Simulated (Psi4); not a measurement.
# C3HN (cyanoacetylene) at revPBE/def2-SVPD

Aim: the vertical singlet–triplet gap of C3HN (cyanoacetylene) at revPBE/def2-SVPD, from 2 runs. 

Program for the calculation: Psi4 1.11.

1 further run of the same task is left out (it didn't finish).

**Experimental background.**

From NIST CCCBDB, for the gas: dipole moment 3.72 D.

The runs below are set against these values where they give the same quantity.

## Step 1: The structure to begin with

C3HN: 5 atoms, total charge 0, spin state singlet. As SMILES, `C#CC#N`. The coordinates come from a PBE0-D4/def2-TZVP relaxation.

Bond lengths: C1–C2 1.201 Å, C2–C3 1.369 Å, C3–N4 1.154 Å, C1–H5 1.066 Å. Angles: C1–C2–C3 180.0°, C2–C3–N4 180.0°, C2–C1–H5 179.9°.

## Step 2: Energy and forces at revPBE/def2-SVPD

run.py

```python
import psi4

psi4.set_memory(1600000000)
psi4.set_num_threads(1)
psi4.set_output_file('c3hn.out', False)

m = psi4.geometry("""
C     -0.137800     1.253000     0.148800
C     -0.000300     0.068900     0.002100
C      0.157500    -1.280600    -0.165000
N      0.291100    -2.418400    -0.305600
H     -0.260600     2.303500     0.278300
units angstrom
symmetry c1
no_reorient
no_com
""")

psi4.set_options(dict(puream=True, e_convergence=1e-09, d_convergence=1e-08, scf_type='pk', dft_radial_points=99, dft_spherical_points=590))

e_tot, wfn = psi4.gradient('revpbe/def2-SVPD', molecule=m, return_wfn=True)
psi4.oeprop(wfn, 'QUADRUPOLE', 'MULLIKEN_CHARGES', 'DIPOLE', title='REVPBE')
print('gradient / Eh bohr^-1')
print(e_tot.np.round(6))
print(f'energy = {wfn.energy():.10f} Eh')
```

Run with:

```bash
$ python run.py
```

c3hn.out, cut to the lines that bear on the results:

```text
[...]
  Running in c1 symmetry.
[...]
  Nuclear repulsion =   77.250015080974151
[...]
  Multiplicity = 1
[...]
  Nalpha       = 13
  Nbeta        = 13
[...]
    Number of basis functions: 88
[...]
   @RKS iter   1:  -169.18068485703873   -3.22682e-01   7.28041e-03 DIIS/ADIIS
[...]
   @RKS iter  11:  -169.41545634678408   -7.04858e-12   4.84864e-09 DIIS
[...]
    Orbital Energies [Eh]
    ---------------------
    Doubly Occupied:
       1A    -14.032477     2A     -9.976674     3A     -9.971689
       4A     -9.967663     5A     -0.847883     6A     -0.737563
       7A     -0.621843     8A     -0.507546     9A     -0.368982
      10A     -0.368982    11A     -0.333693    12A     -0.286529
      13A     -0.286529
[...]
  @RKS Final Energy:  -169.41545634678408
   => Energetics <=
    Nuclear Repulsion Energy =             77.2500150809741513
    One-Electron Energy =                -379.8421389776437991
    Two-Electron Energy =                 156.5126973442372105
    DFT Exchange-Correlation Energy =     -23.3360297943516528
    Empirical Dispersion Energy =           0.0000000000000000
    VV10 Nonlocal Energy =                  0.0000000000000000
    Total Energy =                       -169.4154563467840831
[...]
  -Total Gradient:
     Atom            X                  Y                   Z
    ------   -----------------  -----------------  -----------------
       1        0.004796901409    -0.040891786352    -0.005042032936
       2       -0.004807917880     0.041074023109     0.005087772895
       3        0.005287154505    -0.045111090694    -0.005594837919
       4       -0.006610933299     0.056483274805     0.006991237095
       5        0.001334740670    -0.011554204956    -0.001442121995
[...]
 Multipole Moments:
 ------------------------------------------------------------------------------------
     Multipole            Electronic (a.u.)      Nuclear  (a.u.)        Total (a.u.)
 ------------------------------------------------------------------------------------
 L = 1.  Multiply by 2.5417464519 to convert [e a0] to [Debye]
 Dipole X            :         -3.7484810            3.5781964           -0.1702846
 Dipole Y            :         28.6244064          -27.1695374            1.4548691
 Dipole Z            :          3.8562497           -3.6764622            0.1797875
 Magnitude           :                                                    1.4757928
 L = 2.  Multiply by 1.3450342976 to convert [e a0^2] to [Debye ang]
 Quadrupole XX       :        -20.0862512            3.2991565          -16.7870947
 Quadrupole XY       :         28.0470732          -27.7633764            0.2836968
[...]
  Mulliken Charges: (a.u.)
   Center  Symbol    Alpha    Beta     Spin     Total
       1     C     3.94063  3.94063  0.00000 -1.88126
       2     C     2.02320  2.02320  0.00000  1.95360
       3     C     3.02225  3.02225  0.00000 -0.04450
       4     N     3.51361  3.51361  0.00000 -0.02722
       5     H     0.50032  0.50032  0.00000 -0.00063
   Total alpha = 13.00000, Total beta = 13.00000, Total charge =  0.00000
```

The script printed:

```text
gradient / Eh bohr^-1
[[ 0.004797 -0.040892 -0.005042]
 [-0.004808  0.041074  0.005088]
 [ 0.005287 -0.045111 -0.005595]
 [-0.006611  0.056483  0.006991]
 [ 0.001335 -0.011554 -0.001442]]
energy = -169.4154563468 Eh
```

Run time: 10 s. Hardware: 1 thread of Intel Xeon 6975P-C (Granite Rapids), shared host; peak memory 0.97 GiB.

## Step 3: The triplet: a single-point energy at U-revPBE/def2-SVPD

calc.py

```python
import psi4

psi4.set_memory('1600 MB')
psi4.set_num_threads(1)
psi4.core.set_output_file('output.dat', False)

mol = psi4.geometry("""
0 3
C     -0.26040426     2.36782683     0.28119125
C     -0.00056692     0.13020213     0.00396842
C      0.29763186    -2.41998328    -0.31180481
N      0.55009927    -4.57011366    -0.57750030
H     -0.49246263     4.35298413     0.52591078
units au
symmetry c1
""")

psi4.set_options({
    'reference': 'uks',
    'puream': True,
    'e_convergence': 1e-09,
    'd_convergence': 1e-08,
    'scf_type': 'pk',
    'dft_radial_points': 99,
    'dft_spherical_points': 590,
    'maxiter': 100,
})

e_tot, wfn = psi4.energy("revpbe/def2-SVPD", molecule=mol, return_wfn=True)
psi4.oeprop(wfn, "DIPOLE", "LOWDIN_CHARGES", "MULLIKEN_CHARGES", title="REVPBE")
print(f'total energy {e_tot:.8f} hartree = {e_tot * 27.211386:.5f} eV')
for k, v in sorted(psi4.core.scalar_variables().items()):
    print(f'{k:45s} {v:18.10f}')
```

Run with:

```bash
$ python calc.py
```

output.dat, cut to the lines that bear on the results:

```text
[...]
  Running in c1 symmetry.
[...]
  Nuclear repulsion =   77.250015157316142
[...]
  Multiplicity = 3
[...]
  Nalpha       = 14
  Nbeta        = 12
[...]
    Number of basis functions: 88
[...]
   @UKS iter   1:  -169.03625428463698   -1.78252e-01   6.78248e-03 DIIS/ADIIS
[...]
   @UKS iter  14:  -169.25141340984607   -1.43245e-11   7.21506e-09 DIIS
[...]
   @S^2 Observed:                2.005396609E+00
[...]
  @UKS Final Energy:  -169.25141340984607
   => Energetics <=
    Nuclear Repulsion Energy =             77.2500151573161418
    One-Electron Energy =                -379.5273506741854703
    Two-Electron Energy =                 156.3920473868915622
    DFT Exchange-Correlation Energy =     -23.3661252798682639
    Empirical Dispersion Energy =           0.0000000000000000
    VV10 Nonlocal Energy =                  0.0000000000000000
    Total Energy =                       -169.2514134098460659
[...]
 Multipole Moments:
 ------------------------------------------------------------------------------------
     Multipole            Electronic (a.u.)      Nuclear  (a.u.)        Total (a.u.)
 ------------------------------------------------------------------------------------
 L = 1.  Multiply by 2.5417464519 to convert [e a0] to [Debye]
 Dipole X            :          0.1535799           -0.3192847           -0.1657048
 Dipole Y            :         -1.3200779            2.7353105            1.4152326
 Dipole Z            :         -0.1632935            0.3381480            0.1748544
 Magnitude           :                                                    1.4355889
[...]
  Mulliken Charges: (a.u.)
   Center  Symbol    Alpha    Beta     Spin     Total
       1     C     4.38449  3.42986  0.95463 -1.81435
       2     C     2.18370  1.78025  0.40345  2.03605
       3     C     3.10013  3.01844  0.08169 -0.11858
       4     N     3.84005  3.22978  0.61027 -0.06982
       5     H     0.49163  0.54167 -0.05004 -0.03330
   Total alpha = 14.00000, Total beta = 12.00000, Total charge =  0.00000
  Lowdin Charges: (a.u.)
   Center  Symbol    Alpha    Beta     Spin     Total
       1     C     3.24972  2.55667  0.69305  0.19362
[...]
```

On the terminal:

```text
total energy -169.25141341 hartree = -4605.56554 eV
CURRENT ENERGY                                   -169.2514134098
CURRENT REFERENCE ENERGY                         -169.2514134098
DD SOLVATION ENERGY                                 0.0000000000
DFT FUNCTIONAL TOTAL ENERGY                      -169.2514134098
DFT TOTAL ENERGY                                 -169.2514134098
DFT VV10 ENERGY                                     0.0000000000
DFT XC ENERGY                                     -23.3661252799
GRID ELECTRONS ALPHA                               14.0000000070
GRID ELECTRONS BETA                                12.0000000087
GRID ELECTRONS TOTAL                               26.0000000157
NUCLEAR REPULSION ENERGY                           77.2500151573
ONE-ELECTRON ENERGY                              -379.5273506742
PCM POLARIZATION ENERGY                             0.0000000000
PE ENERGY                                           0.0000000000
SCF ITERATION ENERGY                             -169.2514134098
SCF ITERATIONS                                     14.0000000000
SCF TOTAL ENERGY                                 -169.2514134098
TWO-ELECTRON ENERGY                               156.3920473869
XC GRID RADIAL POINTS                              99.0000000000
XC GRID SPHERICAL POINTS                          590.0000000000
XC GRID TOTAL POINTS                           281040.0000000000
```

Wall time 16 s (1 thread of Intel Xeon 6975P-C (Granite Rapids), shared host); peak memory 0.97 GiB.

## Step 4: Results

At revPBE/def2-SVPD:

| quantity | value |
| --- | --- |
| singlet: total energy | -169.41546 Eh |
| singlet: dipole moment | 3.75 D |
| singlet: HOMO energy | -7.80 eV |
| singlet: LUMO energy | -2.51 eV |
| singlet: HOMO–LUMO gap | 5.29 eV |
| singlet: largest force on an atom | 2.946 eV/Å |
| triplet: total energy | -169.25141 Eh |
| triplet: dipole moment | 3.65 D |
| triplet: HOMO energy (highest over α and β) | -3.40 eV |
| triplet: ⟨S²⟩ | 2.005 |
| vertical energy of the triplet above the singlet | 4.464 eV |

What this shows: At this shape the triplet lies 4.46 eV (103 kcal/mol) above the singlet. The largest force (singlet) is 2.95 eV/Å: the shape isn't a stationary point for this species at this level. Mulliken charges (singlet) run from -1.88 on C1 to +1.95 on C2; in a basis this large or diffuse they mean little. At revPBE/def2-SVPD: The measured dipole moment is 3.72 D (NIST CCCBDB); the computed value is 0.03 D (0.8 %) too high. Mulliken charges (triplet) run from -1.81 on C1 to +2.04 on C2; in a basis this large or diffuse they mean little.
